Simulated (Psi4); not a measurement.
**SF4 (sulfur tetrafluoride): M06-2X/6-311+G(d,p)**

Aim: the energy change on altering one bond length of SF4 (sulfur tetrafluoride) at M06-2X/6-311+G**, from 2 runs. 

Program for the calculation: Psi4 1.11.

1 further run of the same task is left out (set aside as unsound or not needed).

**Experimental background.**

NIST CCCBDB quotes, for the gas: dipole moment 0.63 D.

The runs below are set against these values where they give the same quantity.

**1. The molecule**

SF4: 5 atoms, total charge 0, spin state singlet. As SMILES, `FS(F)(F)F`. The coordinates come from a PBE0-D4/def2-TZVP relaxation.

Bond lengths: F1–S2 1.553 Å, S2–F3 1.649 Å, S2–F4 1.649 Å, S2–F5 1.553 Å. Angles: F1–S2–F3 87.6°, F1–S2–F4 87.6°, F1–S2–F5 101.3°, F3–S2–F4 172.5°, F3–S2–F5 87.6°, F4–S2–F5 87.6°.

**2. Energy and gradient at M06-2X/6-311+G(d,p)**

input.json

```json
{
 "schema_name": "qcschema_input",
 "schema_version": 1,
 "molecule": {
  "schema_name": "qcschema_molecule",
  "schema_version": 2,
  "symbols": ["F", "S", "F", "F", "F"],
  "geometry": [-1.0605143, -0.43085756, 2.2162708, 0.12094247, -0.67538812, -0.45920345, 2.90394214, -0.87305347, 0.92861142, -2.72139459, -0.14607583, -1.62176296, 0.75702429, 2.125186, -1.06410478],
  "molecular_charge": 0,
  "molecular_multiplicity": 1,
  "fix_symmetry": "c1"
 },
 "driver": "gradient",
 "model": {
  "method": "m06-2x",
  "basis": "6-311+G**"
 },
 "keywords": {
  "puream": true,
  "e_convergence": 1e-09,
  "d_convergence": 1e-08,
  "scf_type": "pk",
  "dft_radial_points": 99,
  "dft_spherical_points": 590
 }
}
```

Run with:

```bash
$ psi4 --qcschema input.json -n 1 --memory 1600MB
```

stdout:

```text
[...]
  Running in c1 symmetry.
[...]
  Nuclear repulsion =  298.719038884987754
[...]
  Multiplicity = 1
[...]
  Nalpha       = 26
  Nbeta        = 26
[...]
    Number of basis functions: 118
[...]
   @RKS iter   1:  -797.27677605074587    1.71751e-01   6.12941e-03 ADIIS/DIIS
[...]
   @RKS iter  12:  -797.44512606293006   -4.20641e-12   1.36683e-09 DIIS
[...]
    Orbital Energies [Eh]
    ---------------------
    Doubly Occupied:
       1A    -90.223411     2A    -25.344660     3A    -25.344651
       4A    -25.264833     5A    -25.264810     6A     -8.562458
       7A     -6.481875     8A     -6.481616     9A     -6.476326
      10A     -1.525970    11A     -1.453244    12A     -1.377522
      13A     -1.359717    14A     -0.923119    15A     -0.746787
      16A     -0.733747    17A     -0.718046    18A     -0.655015
      19A     -0.618184    20A     -0.610720    21A     -0.605624
      22A     -0.550274    23A     -0.545012    24A     -0.534667
      25A     -0.527436    26A     -0.432827
[...]
  @RKS Final Energy:  -797.44512606293006
   => Energetics <=
    Nuclear Repulsion Energy =            298.7190388849877536
    One-Electron Energy =               -1699.1327748053167852
    Two-Electron Energy =                 635.2123326428149994
    DFT Exchange-Correlation Energy =     -32.2437227854159190
    Empirical Dispersion Energy =           0.0000000000000000
    VV10 Nonlocal Energy =                  0.0000000000000000
    Total Energy =                       -797.4451260629300577
[...]
 Multipole Moments:
 ------------------------------------------------------------------------------------
     Multipole            Electronic (a.u.)      Nuclear  (a.u.)        Total (a.u.)
 ------------------------------------------------------------------------------------
 L = 1.  Multiply by 2.5417464519 to convert [e a0] to [Debye]
 Dipole X            :         -0.0323433            0.0908802            0.0585369
 Dipole Y            :          0.1811927           -0.5074810           -0.3262883
 Dipole Z            :          0.1232941           -0.3450325           -0.2217384
 Magnitude           :                                                    0.3988214
[...]
  -Total Gradient:
     Atom            X                  Y                   Z
    ------   -----------------  -----------------  -----------------
       1        0.005700307195    -0.001762932226    -0.013088760580
       2       -0.003611339081     0.020259178965     0.013788733520
       3       -0.011436049076    -0.000735131917    -0.006916022648
       4        0.012245060030    -0.003787984450     0.003824468374
       5       -0.002914291097    -0.013881412768     0.002454074958
[...]
```

The result, in JSON:

```text
{
 "driver": "gradient",
 "model": {
  "method": "m06-2x",
  "basis": "6-311+G**"
 },
 "success": true,
 "return_result": [0.005700307195093415, -0.0017629322261135498, -0.013088760579721234, -0.003611339081418096, 0.02025917896511395, 0.013788733520109342, -0.011436049076020971, -0.0007351319172157478, -0.006916022648097351, 0.012245060030343147, -0.0037879844502967056, 0.003824468374202368, -0.002914291097346148, -0.013881412768236082, 0.0024540749578245216],
 "properties": {
  "calcinfo_nbasis": 118,
  "calcinfo_nmo": 118,
  "calcinfo_nalpha": 26,
  "calcinfo_nbeta": 26,
  "calcinfo_natom": 5,
  "nuclear_repulsion_energy": 298.71903888498775,
  "return_energy": -797.4451260629301,
  "return_gradient": [0.005700307195093415, -0.0017629322261135498, -0.013088760579721234, -0.003611339081418096, 0.02025917896511395, 0.013788733520109342, -0.011436049076020971, -0.0007351319172157478, -0.006916022648097351, 0.012245060030343147, -0.0037879844502967056, 0.003824468374202368, -0.002914291097346148, -0.013881412768236082, 0.0024540749578245216],
  "scf_one_electron_energy": -1699.1327748053168,
  "scf_two_electron_energy": 635.212332642815,
  "scf_xc_energy": -32.24372278541592,
  "scf_dipole_moment": [0.058536940636495505, -0.3262882634396387, -0.22173841442879583],
  "scf_total_energy": -797.4451260629301,
  "scf_total_gradient": [0.005700307195093415, -0.0017629322261135498, -0.013088760579721234, -0.003611339081418096, 0.02025917896511395, 0.013788733520109342, -0.011436049076020971, -0.0007351319172157478, -0.006916022648097351, 0.012245060030343147, -0.0037879844502967056, 0.003824468374202368, -0.002914291097346148, -0.013881412768236082, 0.0024540749578245216],
  "scf_iterations": 12
 }
}
```

Run time: 60 s. Hardware: 1 thread of AMD EPYC 7R43 (Zen 3), shared host; peak memory 0.7 GiB.

**3. The distorted shape at the same level**

job.py

```python
import psi4

psi4.set_memory(1600000000)
psi4.set_num_threads(1)
psi4.set_output_file('f4s.out', False)

mol = psi4.geometry("""
0 1
F     -0.611700    -0.450345     1.220825
S      0.013500    -0.579745    -0.194975
F      1.486200    -0.684345     0.539425
F     -1.490600    -0.299645    -0.810175
F      0.400600     1.124600    -0.563100
symmetry c1
""")

options = {'basis': '6-311+G**', 'reference': 'rks', 'puream': True, 'e_convergence': 1e-09, 'd_convergence': 1e-08, 'scf_type': 'pk', 'dft_radial_points': 99, 'dft_spherical_points': 590}
psi4.set_options(options)

E, wfn = psi4.gradient('m06-2x', return_wfn=True)
psi4.oeprop(wfn, 'MAYER_INDICES', 'WIBERG_LOWDIN_INDICES', 'MULLIKEN_CHARGES', title='M06-2X')
print('gradient / Eh bohr^-1')
print(E.np.round(6))
print(f'energy = {wfn.energy():.10f} Eh')
```

Run with:

```bash
$ python job.py
```

f4s.out, shortened:

```text
[...]
  Running in c1 symmetry.
[...]
  Nuclear repulsion =  288.410427232723691
[...]
  Multiplicity = 1
[...]
  Nalpha       = 26
  Nbeta        = 26
[...]
    Number of basis functions: 118
[...]
   @RKS iter   1:  -797.23524803252599   -9.96484e-02   6.32034e-03 ADIIS/DIIS
[...]
   @RKS iter  12:  -797.42724306117623   -5.22959e-12   6.59568e-09 DIIS
[...]
  @RKS Final Energy:  -797.42724306117623
   => Energetics <=
    Nuclear Repulsion Energy =            288.4104272327236913
    One-Electron Energy =               -1678.7181376910389190
    Two-Electron Energy =                 625.0750901490285969
    DFT Exchange-Correlation Energy =     -32.1946227518895256
    Empirical Dispersion Energy =           0.0000000000000000
    VV10 Nonlocal Energy =                  0.0000000000000000
    Total Energy =                       -797.4272430611762275
[...]
 Multipole Moments:
 ------------------------------------------------------------------------------------
     Multipole            Electronic (a.u.)      Nuclear  (a.u.)        Total (a.u.)
 ------------------------------------------------------------------------------------
 L = 1.  Multiply by 2.5417464519 to convert [e a0] to [Debye]
 Dipole X            :         -0.1247618            0.0765382           -0.0482235
 Dipole Y            :         -0.1455521           -0.5706271           -0.7161793
 Dipole Z            :          0.2340021           -0.3313934           -0.0973913
 Magnitude           :                                                    0.7243779
[...]
  -Total Gradient:
     Atom            X                  Y                   Z
    ------   -----------------  -----------------  -----------------
       1        0.003269956522    -0.002600471582    -0.007967235070
       2       -0.018885819661    -0.053326766584     0.026507545454
       3       -0.003516866000    -0.007231229631    -0.001801008938
       4        0.002035766313    -0.007942792195     0.000721100474
       5        0.017123476920     0.071242169356    -0.017478880748
[...]
  Mulliken Charges: (a.u.)
   Center  Symbol    Alpha    Beta     Spin     Total
       1     F     4.57638  4.57638  0.00000 -0.15275
       2     S     7.60379  7.60379  0.00000  0.79241
       3     F     4.59253  4.59253  0.00000 -0.18507
       4     F     4.59256  4.59256  0.00000 -0.18511
[...]
```

The script printed:

```text
gradient / Eh bohr^-1
[[ 0.00327  -0.0026   -0.007967]
 [-0.018886 -0.053327  0.026508]
 [-0.003517 -0.007231 -0.001801]
 [ 0.002036 -0.007943  0.000721]
 [ 0.017123  0.071242 -0.017479]]
energy = -797.4272430612 Eh
```

Run time: 65 s. Hardware: 1 thread of AMD EPYC 7R43 (Zen 3), shared host; peak memory 0.69 GiB.

**4. What came out**

Level: M06-2X/6-311+G**.

| quantity | value |
| --- | --- |
| first shape: total energy | -797.44513 Eh |
| first shape: dipole moment | 1.01 D |
| first shape: HOMO energy | -11.78 eV |
| first shape: LUMO energy | -1.45 eV |
| first shape: HOMO–LUMO gap | 10.32 eV |
| first shape: largest force on an atom | 1.274 eV/Å |
| distorted shape: total energy | -797.42724 Eh |
| distorted shape: dipole moment | 1.84 D |
| distorted shape: HOMO energy | -12.16 eV |
| distorted shape: LUMO energy | -2.82 eV |
| distorted shape: HOMO–LUMO gap | 9.34 eV |
| distorted shape: largest force on an atom | 3.873 eV/Å |
| energy change with the S2–F5 bond stretched from 1.553 to 1.786 Å | 0.487 eV |

**Reading.** With the S2–F5 bond stretched from 1.553 to 1.786 Å the energy rises by 0.49 eV (47.0 kJ/mol). The first shape isn't relaxed at this level, so the change isn't measured from a minimum. The largest force (first shape) is 1.27 eV/Å: the shape isn't a stationary point for this species at this level. The measured dipole moment is 0.63 D (NIST CCCBDB); the computed value is 0.38 D (61 %) too high.
